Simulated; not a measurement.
# LiNa− (doublet): PBE, r2SCAN, B97M-V, PBE0, B3LYP, r2SCAN0, wB97M-V, B2PLYP over vertical spin and charge gaps, aug-cc-pVTZ

Aim: run LiNa− (doublet) with these functionals over vertical spin and charge gaps, and hold them against the top wave-function level at the same points.

Program: an electronic-structure code, Gaussian basis. Level of theory: aug-cc-pVTZ, all electrons in the functionals, frozen cores in the correlation of double hybrids and RPA. These are calculated values, not measurements.

Plan: PBE, r2SCAN, B97M-V, PBE0, B3LYP, r2SCAN0, wB97M-V, B2PLYP, at charge -1, doublet; charge -1, quartet; charge 0, singlet; charge 0, triplet (not every functional at every point).

14 further runs of the same task are left out: 5 for a known fault of the program, 9 set aside as unsound or not needed. Runs told in other sessions of the task aren't counted.

## Step 1: What is computed

The geometry is a PBE0/def2-TZVPD stationary point (not a proven minimum).

2 atoms, charge -1, spin multiplicity 2.

Atoms are counted from 1 here; the program's logs count them from 0.

No contacts short enough for the rule that draws bonds.

Geometry (Å):

```
Li    0.0000    0.0000    0.0000
Na    0.0000    0.0000    3.3180
```

No dispersion term is added; B97M-V, wB97M-V hold VV10 nonlocal correlation. B3LYP takes the VWN-RPA correlation.

The geometry shown and the zero of energy belong to the point charge -1, doublet. The yardstick, FCI, and other wave-function levels (R restricted, U unrestricted, valence and pair active spaces) come from earlier runs.

## Step 2: PBE, charge -1, doublet

File in.yaml:

```yaml
crystal:
  periodic: [false, false, false]
  atoms:
    - {symbol: Li, position_ang: [0.000000, 0.000000, 0.000000]}
    - {symbol: Na, position_ang: [0.000000, 0.000000, 3.318000]}
basis:
  gaussian: {orbitals: aug-cc-pVTZ}
total_charge: -1
magnetization: {spin_polarized: true, initial_magnetization: 1}
hamiltonian: {xc: {name: PBE}}
output: {orbitals: {seedname: orbitals}}
```

Launch:

```sh
dft run in.yaml --threads 1 --pin off --events-out ev --progress --plain --max-ram 2393MiB
```

Standard output, shortened:

```text
Functional definition: PBE
  name "PBE"
  cite "Perdew, Burke & Ernzerhof, Phys. Rev. Lett. 77, 3865 (1996) doi:10.1103/PhysRevLett.77.3865"
  parent pbe
[...]
469 factors; their error is unknown
[...]
mean field -4617.12635505 eV, -169.6762639474 hartree, gradient 6.8e-6 eV, S^2 0.806206; 11 other end points of the search recorded, 0 dependent functions left out
reference -4617.12639892 eV, -169.6762655595 hartree; 8, 7 occupied and 88, 89 virtual orbitals, 469 factors
Total energy: -4617.12639892 eV, -169.6762655595 hartree
```

Run time: 22 s. Hardware: 1 thread of Intel Xeon at 2.80GHz, shared host.

From the report: ⟨S²⟩ of the determinant 0.806 (pure doublet: 0.75).

## Step 3: PBE, charge -1, quartet

Edit in.yaml of step 2 so:

```diff
@@ -8,3 +8,3 @@
 total_charge: -1
-magnetization: {spin_polarized: true, initial_magnetization: 1}
+magnetization: {spin_polarized: true, initial_magnetization: 3}
 hamiltonian: {xc: {name: PBE}}
```

Launched as before.

Standard output, shortened:

```text
Functional definition: PBE
  name "PBE"
  cite "Perdew, Burke & Ernzerhof, Phys. Rev. Lett. 77, 3865 (1996) doi:10.1103/PhysRevLett.77.3865"
  parent pbe
[...]
469 factors; their error is unknown
[...]
mean field -4616.04682378 eV, -169.6365919049 hartree, gradient 9.8e-7 eV, S^2 3.750017; 10 other end points of the search recorded, 0 dependent functions left out
reference -4616.04686238 eV, -169.6365933235 hartree; 9, 6 occupied and 87, 90 virtual orbitals, 469 factors
Total energy: -4616.04686238 eV, -169.6365933235 hartree
```

Wall time 30 s (1 thread of Intel Xeon at 2.80GHz, shared host).

From the report: ⟨S²⟩ of the determinant 3.750 (pure quartet: 3.75).

From charge -1, doublet: +104.2 kJ/mol.

## Step 4: PBE, charge 0, singlet

Edit in.yaml of step 3 so:

```diff
@@ -7,4 +7,3 @@
   gaussian: {orbitals: aug-cc-pVTZ}
-total_charge: -1
-magnetization: {spin_polarized: true, initial_magnetization: 3}
+magnetization: {spin_polarized: true, initial_magnetization: 0}
 hamiltonian: {xc: {name: PBE}}
```

Launched as before.

Standard output, shortened:

```text
Functional definition: PBE
  name "PBE"
  cite "Perdew, Burke & Ernzerhof, Phys. Rev. Lett. 77, 3865 (1996) doi:10.1103/PhysRevLett.77.3865"
  parent pbe
[...]
469 factors; their error is unknown
[...]
mean field -4616.51980952 eV, -169.6539738105 hartree, gradient 8.8e-6 eV, S^2 0.000000; 3 other end points of the search recorded, 0 dependent functions left out
reference -4616.51984965 eV, -169.6539752851 hartree; 7, 7 occupied and 89, 89 virtual orbitals, 469 factors
Total energy: -4616.51984965 eV, -169.6539752851 hartree
```

Wall time 9.5 s (1 thread of Intel Xeon at 2.80GHz, shared host).

From the report: ⟨S²⟩ of the determinant 0.000 (pure singlet: 0.00).

From charge -1, doublet: +58.5 kJ/mol.

## Step 5: PBE, charge 0, triplet

Edit in.yaml of step 4 so:

```diff
@@ -7,3 +7,3 @@
   gaussian: {orbitals: aug-cc-pVTZ}
-magnetization: {spin_polarized: true, initial_magnetization: 0}
+magnetization: {spin_polarized: true, initial_magnetization: 2}
 hamiltonian: {xc: {name: PBE}}
```

Same command.

Standard output, shortened:

```text
Functional definition: PBE
  name "PBE"
  cite "Perdew, Burke & Ernzerhof, Phys. Rev. Lett. 77, 3865 (1996) doi:10.1103/PhysRevLett.77.3865"
  parent pbe
[...]
469 factors; their error is unknown
[...]
mean field -4615.78772221 eV, -169.6270700979 hartree, gradient 1.7e-5 eV, S^2 2.000026; 5 other end points of the search recorded, 0 dependent functions left out
reference -4615.78777477 eV, -169.6270720294 hartree; 8, 6 occupied and 88, 90 virtual orbitals, 469 factors
Total energy: -4615.78777477 eV, -169.6270720294 hartree
```

Run time: 10 s. Hardware: 1 thread of Intel Xeon at 2.80GHz, shared host.

From the report: ⟨S²⟩ of the determinant 2.000 (pure triplet: 2.00).

From charge -1, doublet: +129.2 kJ/mol.

## Step 6: r2SCAN, charge -1, doublet

File in.yaml:

```yaml
crystal:
  periodic: [false, false, false]
  atoms:
    - {symbol: Li, position_ang: [0.000000, 0.000000, 0.000000]}
    - {symbol: Na, position_ang: [0.000000, 0.000000, 3.318000]}
basis:
  gaussian: {orbitals: aug-cc-pVTZ}
total_charge: -1
magnetization: {spin_polarized: true, initial_magnetization: 1}
hamiltonian: {xc: {name: r2SCAN}}
```

Launched as before.

Standard output, shortened:

```text
Functional definition: r2SCAN
  name "r2SCAN"
  cite "Furness, Kaplan, Ning, Perdew & Sun, J. Phys. Chem. Lett. 11, 8208 (2020) doi:10.1021/acs.jpclett.0c02405"
  cite "Furness, Kaplan, Ning, Perdew & Sun, J. Phys. Chem. Lett. 11, 9248 (2020) doi:10.1021/acs.jpclett.0c03077"
  parent r2scan
[...]
469 factors; their error is unknown
[...]
mean field -4619.83548729 eV, -169.7758227208 hartree, gradient 2.1e-5 eV, S^2 0.872929; 9 other end points of the search recorded, 0 dependent functions left out
reference -4619.83572514 eV, -169.7758314617 hartree; 8, 7 occupied and 88, 89 virtual orbitals, 469 factors
Total energy: -4619.83572514 eV, -169.7758314617 hartree
```

Run time: 38 s. Hardware: 1 thread of Intel Xeon at 2.80GHz, shared host; peak memory 0.26 GiB.

From the report: ⟨S²⟩ of the determinant 0.873 (pure doublet: 0.75).

## Step 7: r2SCAN, charge -1, quartet

Edit in.yaml of step 6 so:

```diff
@@ -8,3 +8,3 @@
 total_charge: -1
-magnetization: {spin_polarized: true, initial_magnetization: 1}
+magnetization: {spin_polarized: true, initial_magnetization: 3}
 hamiltonian: {xc: {name: r2SCAN}}
```

Launched as before.

Standard output, shortened:

```text
Functional definition: r2SCAN
  name "r2SCAN"
  cite "Furness, Kaplan, Ning, Perdew & Sun, J. Phys. Chem. Lett. 11, 8208 (2020) doi:10.1021/acs.jpclett.0c02405"
  cite "Furness, Kaplan, Ning, Perdew & Sun, J. Phys. Chem. Lett. 11, 9248 (2020) doi:10.1021/acs.jpclett.0c03077"
  parent r2scan
[...]
469 factors; their error is unknown
[...]
mean field -4618.86111629 eV, -169.7400152470 hartree, gradient 4.9e-6 eV, S^2 3.750059; 12 other end points of the search recorded, 0 dependent functions left out
reference -4618.86130250 eV, -169.7400220902 hartree; 9, 6 occupied and 87, 90 virtual orbitals, 469 factors
Total energy: -4618.86130250 eV, -169.7400220902 hartree
```

It took 49 s on 1 thread of Intel Xeon at 2.80GHz, shared host; peak memory 0.26 GiB.

From the report: ⟨S²⟩ of the determinant 3.750 (pure quartet: 3.75).

From charge -1, doublet: +94.0 kJ/mol.

## Step 8: r2SCAN, charge 0, singlet

Edit in.yaml of step 7 so:

```diff
@@ -7,4 +7,4 @@
   gaussian: {orbitals: aug-cc-pVTZ}
-total_charge: -1
-magnetization: {spin_polarized: true, initial_magnetization: 3}
+magnetization: {spin_polarized: true, initial_magnetization: 0}
 hamiltonian: {xc: {name: r2SCAN}}
+output: {forces: true}
```

Same command.

Standard output, shortened:

```text
Functional definition: r2SCAN
  name "r2SCAN"
  cite "Furness, Kaplan, Ning, Perdew & Sun, J. Phys. Chem. Lett. 11, 8208 (2020) doi:10.1021/acs.jpclett.0c02405"
  cite "Furness, Kaplan, Ning, Perdew & Sun, J. Phys. Chem. Lett. 11, 9248 (2020) doi:10.1021/acs.jpclett.0c03077"
  parent r2scan
[...]
469 factors; their error is unknown
[...]
mean field -4619.20923319 eV, -169.7528083072 hartree, gradient 1.9e-5 eV, S^2 0.247005; 6 other end points of the search recorded, 0 dependent functions left out
[...]
reference -4619.20928683 eV, -169.7528102784 hartree; 7, 7 occupied and 89, 89 virtual orbitals, 469 factors
Total energy: -4619.20928683 eV, -169.7528102784 hartree
Atom 0 at     0.000000     0.000000     0.000000 Å, force    -0.000000     0.000000     0.232714 eV/Å
Atom 1 at     0.000000     0.000000     3.318000 Å, force     0.000000    -0.000000    -0.232714 eV/Å
Dipole moment:    -0.000000     0.000000     0.091283 e Å
```

Run time: 27 s. Hardware: 1 thread of Intel Xeon at 2.80GHz, shared host.

From the report: ⟨S²⟩ of the determinant 0.247 (pure singlet: 0.00).

From charge -1, doublet: +60.4 kJ/mol.

## Step 9: r2SCAN, charge 0, triplet

Edit in.yaml of step 8 so:

```diff
@@ -7,4 +7,3 @@
   gaussian: {orbitals: aug-cc-pVTZ}
-magnetization: {spin_polarized: true, initial_magnetization: 0}
+magnetization: {spin_polarized: true, initial_magnetization: 2}
 hamiltonian: {xc: {name: r2SCAN}}
-output: {forces: true}
```

Launched as before.

Standard output, shortened:

```text
Functional definition: r2SCAN
  name "r2SCAN"
  cite "Furness, Kaplan, Ning, Perdew & Sun, J. Phys. Chem. Lett. 11, 8208 (2020) doi:10.1021/acs.jpclett.0c02405"
  cite "Furness, Kaplan, Ning, Perdew & Sun, J. Phys. Chem. Lett. 11, 9248 (2020) doi:10.1021/acs.jpclett.0c03077"
  parent r2scan
[...]
469 factors; their error is unknown
[...]
mean field -4618.60299863 eV, -169.7305295980 hartree, gradient 7.3e-6 eV, S^2 2.000086; 5 other end points of the search recorded, 0 dependent functions left out
reference -4618.60303817 eV, -169.7305310512 hartree; 8, 6 occupied and 88, 90 virtual orbitals, 469 factors
Total energy: -4618.60303817 eV, -169.7305310512 hartree
```

It took 18 s on 1 thread of Intel Xeon at 2.80GHz, shared host.

From the report: ⟨S²⟩ of the determinant 2.000 (pure triplet: 2.00).

From charge -1, doublet: +118.9 kJ/mol.

## Step 10: B97M-V, charge -1, doublet

Edit in.yaml of step 9 so:

```diff
@@ -7,3 +7,4 @@
   gaussian: {orbitals: aug-cc-pVTZ}
-magnetization: {spin_polarized: true, initial_magnetization: 2}
-hamiltonian: {xc: {name: r2SCAN}}
+total_charge: -1
+magnetization: {spin_polarized: true, initial_magnetization: 1}
+hamiltonian: {xc: {name: B97M-V}}
```

Launched as before.

Standard output, shortened:

```text
Functional definition: B97M-V
  name "B97M-V"
  cite "Mardirossian & Head-Gordon, J. Chem. Phys. 142, 074111 (2015) doi:10.1063/1.4907719"
  cite "Becke, J. Chem. Phys. 107, 8554 (1997) doi:10.1063/1.475007"
  cite "Vydrov & Van Voorhis, J. Chem. Phys. 133, 244103 (2010) doi:10.1063/1.3521275"
  # Of w^i u^j: cxij and so on, Table III.
[...]
  gx(w, u) = cx00 + cx01*u + cx02*u^2 + (cx10 + cx11*u)*w
[...]
  gos(w, u) = cos00 + cos01*u + cos03*u^3 + cos10*w + cos32*w^3*u^2
[...]
      + integral(e_c_pw_mod_opposite_spin*gos(b97_w_opposite, b97_u_opposite)) + vv10(b, c)
469 factors; their error is unknown
[...]
mean field -4620.44188899 eV, -169.7981075723 hartree, gradient 2.2e-5 eV, S^2 0.757879; 13 other end points of the search recorded, 0 dependent functions left out
reference -4620.44209290 eV, -169.7981150660 hartree; 8, 7 occupied and 88, 89 virtual orbitals, 469 factors
Total energy: -4620.44209290 eV, -169.7981150660 hartree
```

Run time: 91 s. Hardware: 1 thread of Intel Xeon at 2.80GHz, shared host; peak memory 0.36 GiB.

From the report: ⟨S²⟩ of the determinant 0.758 (pure doublet: 0.75).

## Step 11: B97M-V, charge 0, triplet

Edit in.yaml of step 10 so:

```diff
@@ -7,4 +7,3 @@
   gaussian: {orbitals: aug-cc-pVTZ}
-total_charge: -1
-magnetization: {spin_polarized: true, initial_magnetization: 1}
+magnetization: {spin_polarized: true, initial_magnetization: 2}
 hamiltonian: {xc: {name: B97M-V}}
```

The command is unchanged.

Standard output, shortened:

```text
Functional definition: B97M-V
  name "B97M-V"
  cite "Mardirossian & Head-Gordon, J. Chem. Phys. 142, 074111 (2015) doi:10.1063/1.4907719"
  cite "Becke, J. Chem. Phys. 107, 8554 (1997) doi:10.1063/1.475007"
  cite "Vydrov & Van Voorhis, J. Chem. Phys. 133, 244103 (2010) doi:10.1063/1.3521275"
  # Of w^i u^j: cxij and so on, Table III.
[...]
  gx(w, u) = cx00 + cx01*u + cx02*u^2 + (cx10 + cx11*u)*w
[...]
  gos(w, u) = cos00 + cos01*u + cos03*u^3 + cos10*w + cos32*w^3*u^2
[...]
      + integral(e_c_pw_mod_opposite_spin*gos(b97_w_opposite, b97_u_opposite)) + vv10(b, c)
469 factors; their error is unknown
[...]
mean field -4619.09592422 eV, -169.7486442794 hartree, gradient 1.4e-5 eV, S^2 2.000503; 6 other end points of the search recorded, 0 dependent functions left out
reference -4619.09600194 eV, -169.7486471354 hartree; 8, 6 occupied and 88, 90 virtual orbitals, 469 factors
Total energy: -4619.09600194 eV, -169.7486471354 hartree
```

Wall time 34 s (1 thread of Intel Xeon at 2.80GHz, shared host); peak memory 0.34 GiB.

From the report: ⟨S²⟩ of the determinant 2.001 (pure triplet: 2.00).

From charge -1, doublet: +129.9 kJ/mol.

## Step 12: PBE0, charge -1, doublet

File in.yaml:

```yaml
crystal:
  periodic: [false, false, false]
  atoms:
    - {symbol: Li, position_ang: [0.000000, 0.000000, 0.000000]}
    - {symbol: Na, position_ang: [0.000000, 0.000000, 3.318000]}
basis:
  gaussian: {orbitals: aug-cc-pVTZ}
total_charge: -1
magnetization: {spin_polarized: true, initial_magnetization: 1}
hamiltonian: {xc: {name: PBE0}}
output: {orbitals: {seedname: orbitals}}
```

Same command.

Standard output, shortened:

```text
Functional definition: PBE0
  name "PBE0"
  cite "Adamo & Barone, J. Chem. Phys. 110, 6158 (1999) doi:10.1063/1.478522"
  cite "Perdew, Burke & Ernzerhof, Phys. Rev. Lett. 77, 3865 (1996) doi:10.1103/PhysRevLett.77.3865"
  parent pbe
[...]
469 factors; their error is unknown
[...]
mean field -4617.62892895 eV, -169.6947331977 hartree, gradient 3.2e-5 eV, S^2 0.846047; 11 other end points of the search recorded, 0 dependent functions left out
reference -4617.62896385 eV, -169.6947344802 hartree; 8, 7 occupied and 88, 89 virtual orbitals, 469 factors
Total energy: -4617.62896385 eV, -169.6947344802 hartree
```

Wall time 23 s (1 thread of Intel Xeon at 2.80GHz, shared host).

From the report: ⟨S²⟩ of the determinant 0.846 (pure doublet: 0.75).

## Step 13: PBE0, charge -1, quartet

Edit in.yaml of step 12 so:

```diff
@@ -8,3 +8,3 @@
 total_charge: -1
-magnetization: {spin_polarized: true, initial_magnetization: 1}
+magnetization: {spin_polarized: true, initial_magnetization: 3}
 hamiltonian: {xc: {name: PBE0}}
```

Launched as before.

Standard output, shortened:

```text
Functional definition: PBE0
  name "PBE0"
  cite "Adamo & Barone, J. Chem. Phys. 110, 6158 (1999) doi:10.1063/1.478522"
  cite "Perdew, Burke & Ernzerhof, Phys. Rev. Lett. 77, 3865 (1996) doi:10.1103/PhysRevLett.77.3865"
  parent pbe
[...]
469 factors; their error is unknown
[...]
mean field -4616.55623768 eV, -169.6553125204 hartree, gradient 4.2e-6 eV, S^2 3.750013; 11 other end points of the search recorded, 0 dependent functions left out
reference -4616.55626830 eV, -169.6553136460 hartree; 9, 6 occupied and 87, 90 virtual orbitals, 469 factors
Total energy: -4616.55626830 eV, -169.6553136460 hartree
```

It took 30 s on 1 thread of Intel Xeon at 2.80GHz, shared host.

From the report: ⟨S²⟩ of the determinant 3.750 (pure quartet: 3.75).

From charge -1, doublet: +103.5 kJ/mol.

## Step 14: PBE0, charge 0, singlet

File in.yaml:

```yaml
crystal:
  periodic: [false, false, false]
  atoms:
    - {symbol: Li, position_ang: [0.000000, 0.000000, 0.000000]}
    - {symbol: Na, position_ang: [0.000000, 0.000000, 3.318000]}
basis:
  gaussian: {orbitals: aug-cc-pVTZ}
magnetization: {spin_polarized: true, initial_magnetization: 0}
hamiltonian: {xc: {name: PBE0}}
output: {forces: true, orbitals: {seedname: orbitals}}
```

Same command.

Standard output, shortened:

```text
Functional definition: PBE0
  name "PBE0"
  cite "Adamo & Barone, J. Chem. Phys. 110, 6158 (1999) doi:10.1063/1.478522"
  cite "Perdew, Burke & Ernzerhof, Phys. Rev. Lett. 77, 3865 (1996) doi:10.1103/PhysRevLett.77.3865"
  parent pbe
[...]
469 factors; their error is unknown
[...]
mean field -4617.01566408 eV, -169.6721961294 hartree, gradient 8.2e-6 eV, S^2 0.000000; 2 other end points of the search recorded, 0 dependent functions left out
[...]
reference -4617.01569452 eV, -169.6721972479 hartree; 7, 7 occupied and 89, 89 virtual orbitals, 469 factors
Total energy: -4617.01569452 eV, -169.6721972479 hartree
Atom 0 at     0.000000     0.000000     0.000000 Å, force     0.000000    -0.000000     0.345881 eV/Å
Atom 1 at     0.000000     0.000000     3.318000 Å, force    -0.000000     0.000000    -0.345881 eV/Å
Dipole moment:    -0.000000     0.000000     0.103882 e Å
```

Run time: 9 s. Hardware: 1 thread of Intel Xeon at 2.80GHz, shared host.

From the report: ⟨S²⟩ of the determinant 0.000 (pure singlet: 0.00).

From charge -1, doublet: +59.2 kJ/mol.

## Step 15: PBE0, charge 0, triplet

File in.yaml:

```yaml
crystal:
  periodic: [false, false, false]
  atoms:
    - {symbol: Li, position_ang: [0.000000, 0.000000, 0.000000]}
    - {symbol: Na, position_ang: [0.000000, 0.000000, 3.318000]}
basis:
  gaussian: {orbitals: aug-cc-pVTZ}
magnetization: {spin_polarized: true, initial_magnetization: 2}
hamiltonian: {xc: {name: PBE0}}
output: {orbitals: {seedname: orbitals}}
```

Same command.

Standard output, shortened:

```text
Functional definition: PBE0
  name "PBE0"
  cite "Adamo & Barone, J. Chem. Phys. 110, 6158 (1999) doi:10.1063/1.478522"
  cite "Perdew, Burke & Ernzerhof, Phys. Rev. Lett. 77, 3865 (1996) doi:10.1103/PhysRevLett.77.3865"
  parent pbe
[...]
469 factors; their error is unknown
[...]
mean field -4616.30707433 eV, -169.6461559365 hartree, gradient 2.9e-5 eV, S^2 2.000025; 4 other end points of the search recorded, 0 dependent functions left out
reference -4616.30711373 eV, -169.6461573842 hartree; 8, 6 occupied and 88, 90 virtual orbitals, 469 factors
Total energy: -4616.30711373 eV, -169.6461573842 hartree
```

Wall time 8 s (1 thread of Intel Xeon at 2.80GHz, shared host).

From the report: ⟨S²⟩ of the determinant 2.000 (pure triplet: 2.00).

From charge -1, doublet: +127.5 kJ/mol.

## Step 16: B3LYP, charge -1, doublet

File in.yaml:

```yaml
crystal:
  periodic: [false, false, false]
  atoms:
    - {symbol: Li, position_ang: [0.000000, 0.000000, 0.000000]}
    - {symbol: Na, position_ang: [0.000000, 0.000000, 3.318000]}
basis:
  gaussian: {orbitals: aug-cc-pVTZ}
total_charge: -1
magnetization: {spin_polarized: true, initial_magnetization: 1}
hamiltonian: {xc: {name: B3LYP}}
```

The command is unchanged.

Standard output, shortened:

```text
Functional definition: B3LYP
  name "B3LYP"
  cite "Stephens, Devlin, Chabalowski & Frisch, J. Phys. Chem. 98, 11623 (1994) doi:10.1021/j100096a001"
  cite "Becke, Phys. Rev. A 38, 3098 (1988) doi:10.1103/PhysRevA.38.3098"
  cite "Lee, Yang & Parr, Phys. Rev. B 37, 785 (1988) doi:10.1103/PhysRevB.37.785"
  cite "Vosko, Wilk & Nusair, Can. J. Phys. 58, 1200 (1980) doi:10.1139/p80-159"
[...]
469 factors; their error is unknown
[...]
mean field -4621.45671033 eV, -169.8354015688 hartree, gradient 2.1e-5 eV, S^2 0.800083; 12 other end points of the search recorded, 0 dependent functions left out
reference -4621.45687673 eV, -169.8354076839 hartree; 8, 7 occupied and 88, 89 virtual orbitals, 469 factors
Total energy: -4621.45687673 eV, -169.8354076839 hartree
```

Wall time 22 s (1 thread of Intel Xeon at 2.80GHz, shared host).

From the report: ⟨S²⟩ of the determinant 0.800 (pure doublet: 0.75).

## Step 17: B3LYP, charge -1, quartet

Edit in.yaml of step 16 so:

```diff
@@ -8,3 +8,3 @@
 total_charge: -1
-magnetization: {spin_polarized: true, initial_magnetization: 1}
+magnetization: {spin_polarized: true, initial_magnetization: 3}
 hamiltonian: {xc: {name: B3LYP}}
```

The command is unchanged.

Standard output, shortened:

```text
Functional definition: B3LYP
  name "B3LYP"
  cite "Stephens, Devlin, Chabalowski & Frisch, J. Phys. Chem. 98, 11623 (1994) doi:10.1021/j100096a001"
  cite "Becke, Phys. Rev. A 38, 3098 (1988) doi:10.1103/PhysRevA.38.3098"
  cite "Lee, Yang & Parr, Phys. Rev. B 37, 785 (1988) doi:10.1103/PhysRevB.37.785"
  cite "Vosko, Wilk & Nusair, Can. J. Phys. 58, 1200 (1980) doi:10.1139/p80-159"
[...]
469 factors; their error is unknown
[...]
mean field -4620.25994134 eV, -169.7914211195 hartree, gradient 9.9e-6 eV, S^2 3.750010; 14 other end points of the search recorded, 0 dependent functions left out
reference -4620.26015330 eV, -169.7914289089 hartree; 9, 6 occupied and 87, 90 virtual orbitals, 469 factors
Total energy: -4620.26015330 eV, -169.7914289089 hartree
```

Wall time 51 s (1 thread of Intel Xeon at 2.80GHz, shared host).

From the report: ⟨S²⟩ of the determinant 3.750 (pure quartet: 3.75).

From charge -1, doublet: +115.5 kJ/mol.

[end of part 1 of 2]
